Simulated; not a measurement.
Be$_{2}$C (fluorite or antifluorite type, space group No. 225), plane-wave PAW r²SCAN, all energies at zero smearing, with the estimated change up to a 700 eV cutoff added, with one set of potentials and settings (totals compare only within such a set). Cell of 3 atoms (2 Be, 1 C): -439.211 eV.

| element | reference phase | E (eV/atom) |
|---|---|---|
| Be | P6_3/mmc, 2 atoms in the cell | -93.3347 |
| C | P6_3/mmc, 4 atoms in the cell | -251.6711 |

Formation energy per atom, worked out: (-439.211 − 2×(-93.3347) − 1×(-251.6711))/3 = -0.290 eV/atom (-28 kJ per mol of atoms), at 0 K, without zero-point energy or fitted corrections.

Measured, for comparison: ΔH_f (eV/atom) -0.31 [room temperature; 298 K; sources disagree; as given in Amanda Wang, Ryan Kingsbury, Matthew McDermott et al., Scientific Reports (2021), doi:10.1038/s41598-021-94550-5] against -0.29. The calculation is for a static lattice.

Space group Fm-3m (fluorite or antifluorite type). Symmetry was held in the r²SCAN relaxation; phonons on a q-mesh show no instability. The references are the lowest solids computed at this level, not always the standard phases.

Potentials: the later of the program's two PAW sets.
